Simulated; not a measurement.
# SiSF (doublet): one geometry, many settings at a displaced geometry (v1)

What do other methods and options give for SiSF (doublet) at this geometry, and how long do they take?

Program: an electronic-structure code, Gaussian basis. Level of theory: the settings change from run to run. These are calculated values, not measurements.

32 further runs of the same task are left out: 13 for a known fault of the program, 7 that didn't finish, 12 set aside as unsound or not needed.

### Step 1. The geometry

The geometry is a PBE0/def2-TZVP stationary point (not a proven minimum) with its atoms shifted at random (size 0.040 Å).

3 atoms, charge 0, spin multiplicity 2.

Atoms are counted from 1 here; the program's logs count them from 0.

Bond lengths: F1–Si3 1.614 Å, S2–Si3 1.889 Å. Angles: F1–Si3–S2 129.8°.

### Step 2. MP2 on UHF/cc-pVDZ

The input, in.yaml:

```yaml
crystal:
  periodic: [false, false, false]
  atoms:
    - {symbol: F, position_ang: [-0.016387, 0.413988, 1.766419]}
    - {symbol: S, position_ang: [-0.017220, 0.141997, -1.396274]}
    - {symbol: Si, position_ang: [0.030744, -0.442159, 0.399224]}
basis:
  gaussian: {orbitals: cc-pVDZ}
magnetization: {spin_polarized: true, initial_magnetization: 1}
hamiltonian: {pseudopotentials: {relativity: scalar}}
correlation: {method: mp2, electrons: all}
```

Started as:

```bash
dft run in.yaml --threads 1 --pin off --events-out ev --progress --plain --max-ram 2393MiB
```

The program printed:

```text
Functional definition: HF
  name "HF"
  cite "Fock, Z. Phys. 61, 126 (1930) doi:10.1007/BF01340294"
  parent pbe
  exchange = exact_x
  correlation = 0
506 factors; integrals over basis functions are off by at most 8.0e-4 eV
mean field evaluation 1: about -21427.5157 eV, gradient 1.9e1 eV
mean field evaluation 2: about -21427.5543 eV, gradient 1.9e1 eV
mean field evaluation 4: about -21429.4044 eV, gradient 1.8e0 eV
mean field evaluation 8: about -21429.4774 eV, gradient 3.9e-1 eV
mean field evaluation 16: about -21429.4836 eV, gradient 5.4e-6 eV
mean field -21429.48357489 eV, -787.5189959516 hartree, gradient 5.4e-6 eV, S^2 0.767834; 0 other end points of the search recorded, 0 dependent functions left out
reference -21429.48357489 eV, -787.5189959516 hartree; 20, 19 occupied and 30, 31 virtual orbitals, 506 factors
second order -10.87405593 eV of doubles, -0.00000000 eV of singles
Total energy: -21440.35763082 eV, -787.9186101363 hartree
Relativity: scalar
```

Wall time 2.1 s (1 thread of AMD EPYC, shared host).

From the report: ⟨S²⟩ of the determinant 0.768 (pure doublet: 0.75).

### Step 3. BCCD(T) on UHF/STO-3G

The input, in.yaml:

```yaml
crystal:
  periodic: [false, false, false]
  atoms:
    - {symbol: F, position_ang: [-0.016387, 0.413988, 1.766419]}
    - {symbol: S, position_ang: [-0.017220, 0.141997, -1.396274]}
    - {symbol: Si, position_ang: [0.030744, -0.442159, 0.399224]}
basis:
  gaussian: {orbitals: STO-3G, fitting: {mean_field: def2-universal-jkfit}}
magnetization: {spin_polarized: true, initial_magnetization: 1}
correlation: {method: bccd_t, electrons: valence}
accuracy: high
scf: {omitted_lower_state_checks: [cluster_reference]}
```

Launched as before.

The program printed:

```text
Functional definition: HF
  name "HF"
  cite "Fock, Z. Phys. 61, 126 (1930) doi:10.1007/BF01340294"
  parent pbe
  exchange = exact_x
  correlation = 0
these checks for a lower state are left out or cut short: cluster_reference
333 factors; integrals over basis functions are off by at most 8.7e-3 eV
mean field evaluation 1: about -21133.2639 eV, gradient 1.9e1 eV
mean field evaluation 2: about -21135.6533 eV, gradient 1.1e1 eV
mean field evaluation 4: about -21136.7174 eV, gradient 7.6e-1 eV
mean field evaluation 8: about -21136.7363 eV, gradient 5.9e-8 eV
mean field evaluation 16: about -21134.8394 eV, gradient 1.8e-8 eV
mean field evaluation 32: about -21135.5852 eV, gradient 5.5e0 eV
mean field -21136.73630265 eV, -776.7607321281 hartree, gradient 5.9e-8 eV, S^2 0.767966; 10 other end points of the search recorded, 0 dependent functions left out
11 core orbitals not correlated: weight in the atoms' cores, before any rotation towards them, 1.000 or more for the frozen orbitals, at most 0.000 for the correlated occupied ones
reference -21136.73630265 eV, -776.7607321281 hartree; 9, 8 occupied and 3, 4 virtual orbitals, 333 factors
second order -2.34539360 eV of doubles, -0.00000000 eV of singles
cycle   1  -2.38332473 eV  change   -3.8e-2 eV  update   1.2e-1
cycle   2  -2.62582917 eV  change   -2.4e-1 eV  update   4.5e-2
cycle   3  -2.66577936 eV  change   -4.0e-2 eV  update   2.6e-2
cycle   4  -2.66457267 eV  change    1.2e-3 eV  update   9.1e-3
cycle   5  -2.66471698 eV  change   -1.4e-4 eV  update   5.0e-3
cycle   6  -2.66968739 eV  change   -5.0e-3 eV  update   2.8e-3
cycle   7  -2.66858411 eV  change    1.1e-3 eV  update   1.5e-3
cycle   8  -2.66899876 eV  change   -4.1e-4 eV  update   8.9e-4
cycle   9  -2.66986433 eV  change   -8.7e-4 eV  update   4.5e-4
cycle  10  -2.66951132 eV  change    3.5e-4 eV  update   2.5e-4
cycle  11  -2.66950831 eV  change    3.0e-6 eV  update   1.2e-4
cycle  12  -2.66948249 eV  change    2.6e-5 eV  update   5.2e-5
cycle  13  -2.66948166 eV  change    8.3e-7 eV  update   2.3e-5
cycle  14  -2.66949018 eV  change   -8.5e-6 eV  update   1.2e-5
cycle  15  -2.66948109 eV  change    9.1e-6 eV  update   7.5e-6
cycle  16  -2.66948327 eV  change   -2.2e-6 eV  update   4.2e-6
cycle  17  -2.66948204 eV  change    1.2e-6 eV  update   2.6e-6
cycle  18  -2.66948233 eV  change   -3.0e-7 eV  update   1.7e-6
cycle  19  -2.66948316 eV  change   -8.3e-7 eV  update   7.2e-7
cycle  20  -2.66948294 eV  change    2.2e-7 eV  update   3.2e-7
cycle  21  -2.66948279 eV  change    1.5e-7 eV  update   1.7e-7
cycle  22  -2.66948293 eV  change   -1.4e-7 eV  update   8.0e-8
cycle  23  -2.66948295 eV  change   -2.4e-8 eV  update   5.1e-8
cycle  24  -2.66948299 eV  change   -3.9e-8 eV  update   3.4e-8
cycle  25  -2.66948298 eV  change    7.9e-9 eV  update   7.0e-8
cycle  26  -2.66948300 eV  change   -1.3e-8 eV  update   3.3e-8
cycle  27  -2.66948299 eV  change    2.3e-9 eV  update   1.4e-8
cycle  28  -2.66948300 eV  change   -5.2e-9 eV  update   6.9e-9
cycle  29  -2.66948300 eV  change   -2.5e-9 eV  update   3.4e-9
cycle  30  -2.66948300 eV  change    1.1e-9 eV  update   1.7e-9
perturbative correction -0.30986672 eV, -0.0113873919 hartree
Total energy: -21139.71565237 eV, -776.8702212108 hartree
Checks for a lower state left out: cluster_reference
```

It took 4.1 s on 1 thread of AMD EPYC, shared host.

From the report: ⟨S²⟩ of the determinant 0.768 (pure doublet: 0.75); correlation -2.9793 eV; largest double amplitude 0.11.

### Step 4. CCSDT on ROHF/6-31G

The input, in.yaml:

```yaml
crystal:
  periodic: [false, false, false]
  atoms:
    - {symbol: F, position_ang: [-0.016387, 0.413988, 1.766419]}
    - {symbol: S, position_ang: [-0.017220, 0.141997, -1.396274]}
    - {symbol: Si, position_ang: [0.030744, -0.442159, 0.399224]}
basis:
  gaussian: {orbitals: 6-31G}
magnetization: {spin_polarized: false, initial_magnetization: 1}
correlation: {method: ccsdt, electrons: valence}
```

The command is unchanged.

The program printed:

```text
Functional definition: HF
  name "HF"
  cite "Fock, Z. Phys. 61, 126 (1930) doi:10.1007/BF01340294"
  parent pbe
  exchange = exact_x
  correlation = 0
669 factors; integrals over basis functions are off by at most 5.4e-8 eV
mean field evaluation 1: about -21380.0015 eV, gradient 2.6e1 eV
mean field evaluation 2: about -21380.1213 eV, gradient 2.6e1 eV
mean field evaluation 4: about -21382.1218 eV, gradient 1.7e0 eV
mean field evaluation 8: about -21382.1685 eV, gradient 5.2e-1 eV
mean field evaluation 16: about -21382.1770 eV, gradient 2.2e-6 eV
mean field evaluation 32: about -21382.1770 eV, gradient 4.9e-5 eV
mean field evaluation 64: about -21380.0701 eV, gradient 2.4e-3 eV
mean field evaluation 96: about -21379.7044 eV, gradient 3.4e0 eV
mean field evaluation 128: about -21378.9497 eV, gradient 2.5e-3 eV
mean field -21382.17696554 eV, -785.7805101237 hartree, gradient 2.2e-6 eV, S^2 0.750000; 3 other end points of the search recorded, 0 dependent functions left out
mean field evaluation 160: about -21382.2669 eV, gradient 2.3e-1 eV
determinant -21382.17696554 eV, -785.7805101237 hartree, with singles and doubles -21388.46445581 eV, -786.0115711292 hartree
determinant -21380.07006507 eV, -785.7030829595 hartree, with singles and doubles -21385.88516708 eV, -785.9167840167 hartree
determinant -21378.94970523 eV, -785.6619104945 hartree, with singles and doubles -21385.45947891 eV, -785.9011402647 hartree
11 core orbitals not correlated: weight in the atoms' cores, before any rotation towards them, 1.000 or more for the frozen orbitals, at most 0.000 for the correlated occupied ones
reference -21382.17696554 eV, -785.7805101237 hartree; 9, 8 occupied and 15, 16 virtual orbitals, 669 factors
second order -6.05432415 eV of doubles, -0.04487270 eV of singles
cycle   1  -5.94357750 eV  change    1.6e-1 eV  update   1.3e-1
cycle   2  -6.28657712 eV  change   -3.4e-1 eV  update   6.9e-2
cycle   3  -6.47610303 eV  change   -1.9e-1 eV  update   3.0e-2
cycle   4  -6.50413190 eV  change   -2.8e-2 eV  update   1.5e-2
cycle   5  -6.48984390 eV  change    1.4e-2 eV  update   7.0e-3
cycle   6  -6.48903196 eV  change    8.1e-4 eV  update   3.7e-3
cycle   7  -6.49409381 eV  change   -5.1e-3 eV  update   2.3e-3
cycle   8  -6.49392727 eV  change    1.7e-4 eV  update   1.2e-3
cycle   9  -6.49334299 eV  change    5.8e-4 eV  update   6.8e-4
cycle  10  -6.49370988 eV  change   -3.7e-4 eV  update   3.3e-4
cycle  11  -6.49369612 eV  change    1.4e-5 eV  update   1.4e-4
cycle  12  -6.49361400 eV  change    8.2e-5 eV  update   8.1e-5
cycle  13  -6.49363260 eV  change   -1.9e-5 eV  update   2.7e-5
cycle  14  -6.49363698 eV  change   -4.4e-6 eV  update   1.5e-5
cycle  15  -6.49361919 eV  change    1.8e-5 eV  update   8.8e-6
cycle  16  -6.49361389 eV  change    5.3e-6 eV  update   3.8e-6
cycle  17  -6.49361530 eV  change   -1.4e-6 eV  update   2.5e-6
cycle  18  -6.49361460 eV  change    7.0e-7 eV  update   1.7e-6
Total energy: -21388.67058014 eV, -786.0191460587 hartree
```

It took 18 s on 1 thread of AMD EPYC, shared host.

From the report: correlation -6.4936 eV; T1 0.027; largest double amplitude 0.10.

### Step 5. CISD/cc-pVDZ

in.yaml, as its differences from that of step 4:

```diff
@@ -7,4 +7,6 @@
 basis:
-  gaussian: {orbitals: 6-31G}
+  gaussian: {orbitals: cc-pVDZ}
 magnetization: {spin_polarized: false, initial_magnetization: 1}
-correlation: {method: ccsdt, electrons: valence}
+correlation: {active_space: {ras: {orbitals: [8, 1, 30], electrons: 17, max_holes: 2, max_particles: 2}, fixed_orbitals: true}}
+scf: {lower_state_search: off}
+output: {forces: true}
```

Same command.

The program printed:

```text
Functional definition: HF
  name "HF"
  cite "Fock, Z. Phys. 61, 126 (1930) doi:10.1007/BF01340294"
  parent pbe
  exchange = exact_x
  correlation = 0
these checks for a lower state are left out or cut short: starts, cluster_reference, orbital_swaps, neighbouring_geometries, increment
506 factors; integrals over basis functions are off by at most 8.0e-4 eV
mean field evaluation 1: about -21384.4198 eV, gradient 2.5e1 eV
mean field evaluation 2: about -21384.4576 eV, gradient 2.6e1 eV
mean field evaluation 4: about -21386.2201 eV, gradient 1.8e0 eV
mean field evaluation 8: about -21386.2882 eV, gradient 4.7e-1 eV
mean field evaluation 16: about -21386.2931 eV, gradient 3.5e-6 eV
mean field -21386.29307497 eV, -785.9317743549 hartree, gradient 3.5e-6 eV, S^2 0.750000; 0 other end points of the search recorded, 0 dependent functions left out
reference -21386.29307497 eV, -785.9317743549 hartree; 20, 19 occupied and 30, 31 virtual orbitals, 506 factors
state -21396.15256846 eV, -786.2941040578 hartree
the calculation of the forces begins
Total energy: -21396.15256846 eV, -786.2941040578 hartree
Atom 0 at    -0.016387     0.413988     1.766419 Å, force    -0.033690     0.592059     0.756136 eV/Å
Atom 1 at    -0.017220     0.141997    -1.396274 Å, force    -0.066819     0.833373    -2.284018 eV/Å
Atom 2 at     0.030744    -0.442159     0.399224 Å, force     0.100509    -1.425432     1.527882 eV/Å
Dipole moment:     0.016519    -0.238209     0.207491 e Å
Checks for a lower state left out: starts, cluster_reference, orbital_swaps, neighbouring_geometries, increment
```

Run time: 27 s. Hardware: 1 thread of AMD EPYC, shared host.

From the report: 76,457 determinants.

### Step 6. BCCD(T) on ROHF/6-31G

The input, in.yaml:

```yaml
crystal:
  periodic: [false, false, false]
  atoms:
    - {symbol: F, position_ang: [-0.016387, 0.413988, 1.766419]}
    - {symbol: S, position_ang: [-0.017220, 0.141997, -1.396274]}
    - {symbol: Si, position_ang: [0.030744, -0.442159, 0.399224]}
basis:
  gaussian: {orbitals: 6-31G}
magnetization: {spin_polarized: false, initial_magnetization: 1}
correlation: {method: bccd_t, electrons: all}
output: {forces: true}
```

Same command.

The program printed:

```text
Functional definition: HF
  name "HF"
  cite "Fock, Z. Phys. 61, 126 (1930) doi:10.1007/BF01340294"
  parent pbe
  exchange = exact_x
  correlation = 0
355 factors; integrals over basis functions are off by at most 1.2e-4 eV
mean field evaluation 1: about -21380.0151 eV, gradient 2.6e1 eV
mean field evaluation 2: about -21380.1272 eV, gradient 2.6e1 eV
mean field evaluation 4: about -21382.1228 eV, gradient 1.7e0 eV
mean field evaluation 8: about -21382.1682 eV, gradient 5.2e-1 eV
mean field evaluation 16: about -21382.1766 eV, gradient 1.9e-6 eV
mean field evaluation 32: about -21382.1766 eV, gradient 4.9e-5 eV
mean field evaluation 64: about -21380.0698 eV, gradient 2.4e-3 eV
mean field evaluation 96: about -21380.0429 eV, gradient 1.3e0 eV
mean field evaluation 128: about -21378.9493 eV, gradient 1.1e-3 eV
mean field -21382.17663353 eV, -785.7804979224 hartree, gradient 1.9e-6 eV, S^2 0.750000; 3 other end points of the search recorded, 0 dependent functions left out
determinant -21382.17663353 eV, -785.7804979224 hartree, with singles and doubles -21388.66336348 eV, -786.0188808513 hartree
determinant -21380.06977362 eV, -785.7030722487 hartree, with singles and doubles -21386.08521264 eV, -785.9241355552 hartree
determinant -21378.94934819 eV, -785.6618973735 hartree, with singles and doubles -21385.65464400 eV, -785.9083124498 hartree
reference -21382.17663353 eV, -785.7804979224 hartree; 20, 19 occupied and 15, 16 virtual orbitals, 355 factors
second order -6.27728513 eV of doubles, -0.04498960 eV of singles
cycle   1  -6.44840888 eV  change    3.8e-2 eV  update   2.7e-2
cycle   2  -6.44355156 eV  change    4.9e-3 eV  update   7.1e-3
cycle   3  -6.44563584 eV  change   -2.1e-3 eV  update   2.4e-3
cycle   4  -6.44498138 eV  change    6.5e-4 eV  update   1.3e-3
cycle   5  -6.44430648 eV  change    6.7e-4 eV  update   7.8e-4
cycle   6  -6.44492015 eV  change   -6.1e-4 eV  update   4.4e-4
cycle   7  -6.44464190 eV  change    2.8e-4 eV  update   2.2e-4
cycle   8  -6.44469835 eV  change   -5.6e-5 eV  update   8.9e-5
cycle   9  -6.44464587 eV  change    5.2e-5 eV  update   4.3e-5
cycle  10  -6.44464750 eV  change   -1.6e-6 eV  update   1.8e-5
cycle  11  -6.44464888 eV  change   -1.4e-6 eV  update   7.7e-6
cycle  12  -6.44464916 eV  change   -2.7e-7 eV  update   3.9e-6
cycle  13  -6.44464941 eV  change   -2.5e-7 eV  update   2.0e-6
cycle  14  -6.44464992 eV  change   -5.1e-7 eV  update   9.7e-7
perturbative correction -0.24120732 eV, -0.0088642056 hartree
the calculation of the forces begins
mean field evaluation 160: about -21382.1766 eV, gradient 1.9e-6 eV
Total energy: -21388.86249077 eV, -786.0261986442 hartree
Atom 0 at    -0.016387     0.413988     1.766419 Å, force    -0.104685     1.866447     2.646199 eV/Å
Atom 1 at    -0.017220     0.141997    -1.396274 Å, force    -0.157885     1.957468    -5.526553 eV/Å
Atom 2 at     0.030744    -0.442159     0.399224 Å, force     0.262570    -3.823915     2.880354 eV/Å
Dipole moment:     0.018190    -0.269989     0.143135 e Å
```

It took 40 s on 1 thread of AMD EPYC, shared host.

From the report: correlation -6.6859 eV; largest double amplitude 0.08.

### Step 7. HF/STO-3G

The input, in.yaml:

```yaml
crystal:
  periodic: [false, false, false]
  atoms:
    - {symbol: F, position_ang: [-0.016387, 0.413988, 1.766419]}
    - {symbol: S, position_ang: [-0.017220, 0.141997, -1.396274]}
    - {symbol: Si, position_ang: [0.030744, -0.442159, 0.399224]}
basis:
  gaussian: {orbitals: STO-3G}
magnetization: {spin_polarized: true, initial_magnetization: 1}
hamiltonian: {xc: hf}
output: {forces: true, orbitals: {seedname: orbitals}}
```

Same command.

The program printed:

```text
Functional definition: HF
  name "HF"
  cite "Fock, Z. Phys. 61, 126 (1930) doi:10.1007/BF01340294"
  parent pbe
  exchange = exact_x
  correlation = 0
259 factors; integrals over basis functions are off by at most 1.9e-5 eV
mean field evaluation 1: about -21133.2065 eV, gradient 1.9e1 eV
mean field evaluation 2: about -21133.2435 eV, gradient 1.9e1 eV
mean field evaluation 4: about -21136.6617 eV, gradient 1.8e0 eV
mean field evaluation 8: about -21136.7240 eV, gradient 1.4e-2 eV
mean field evaluation 16: about -21136.3523 eV, gradient 2.7e0 eV
mean field evaluation 32: about -21130.7063 eV, gradient 1.5e1 eV
mean field evaluation 64: about -21136.0640 eV, gradient 1.7e0 eV
mean field evaluation 96: about -21136.6737 eV, gradient 2.6e-1 eV
mean field -21136.72272404 eV, -776.7602331234 hartree, gradient 1.3e-5 eV, S^2 0.767968; 1 other end points of the search recorded, 0 dependent functions left out
the calculation of the forces begins
reference -21136.72272404 eV, -776.7602331234 hartree; 20, 19 occupied and 3, 4 virtual orbitals, 259 factors
Total energy: -21136.72272404 eV, -776.7602331234 hartree
Atom 0 at    -0.016387     0.413988     1.766419 Å, force    -0.057840     0.865559    -0.376909 eV/Å
Atom 1 at    -0.017220     0.141997    -1.396274 Å, force    -0.083006     1.192844    -1.088186 eV/Å
Atom 2 at     0.030744    -0.442159     0.399224 Å, force     0.140846    -2.058403     1.465095 eV/Å
Dipole moment:     0.010075    -0.132488     0.268567 e Å
```

Wall time 1.8 s (1 thread of AMD EPYC, shared host).

From the report: ⟨S²⟩ of the determinant 0.768 (pure doublet: 0.75).

### Step 8. HF/cc-pVDZ

in.yaml, as its differences from that of step 7:

```diff
@@ -7,4 +7,4 @@
 basis:
-  gaussian: {orbitals: STO-3G}
-magnetization: {spin_polarized: true, initial_magnetization: 1}
+  gaussian: {orbitals: cc-pVDZ}
+magnetization: {spin_polarized: false, initial_magnetization: 1}
 hamiltonian: {xc: hf}
```

The command is unchanged.

The program printed:

```text
Functional definition: HF
  name "HF"
  cite "Fock, Z. Phys. 61, 126 (1930) doi:10.1007/BF01340294"
  parent pbe
  exchange = exact_x
  correlation = 0
506 factors; integrals over basis functions are off by at most 8.0e-4 eV
mean field evaluation 1: about -21384.4198 eV, gradient 2.5e1 eV
mean field evaluation 2: about -21384.4576 eV, gradient 2.6e1 eV
mean field evaluation 4: about -21386.2201 eV, gradient 1.8e0 eV
mean field evaluation 8: about -21386.2882 eV, gradient 4.7e-1 eV
mean field evaluation 16: about -21381.8315 eV, gradient 2.1e1 eV
mean field evaluation 32: about -21386.2886 eV, gradient 4.5e-1 eV
mean field -21386.29307497 eV, -785.9317743549 hartree, gradient 7.1e-5 eV, S^2 0.750000; 0 other end points of the search recorded, 0 dependent functions left out
the calculation of the forces begins
reference -21386.29307497 eV, -785.9317743549 hartree; 20, 19 occupied and 30, 31 virtual orbitals, 506 factors
Total energy: -21386.29307497 eV, -785.9317743549 hartree
Atom 0 at    -0.016387     0.413988     1.766419 Å, force    -0.018481     0.308656     0.235852 eV/Å
Atom 1 at    -0.017220     0.141997    -1.396274 Å, force    -0.052660     0.667929    -1.676256 eV/Å
Atom 2 at     0.030744    -0.442159     0.399224 Å, force     0.071141    -0.976585     1.440403 eV/Å
Dipole moment:     0.022329    -0.322835     0.271087 e Å
```

Run time: 2.1 s. Hardware: 1 thread of AMD EPYC, shared host.

[end of part 1 of 2]
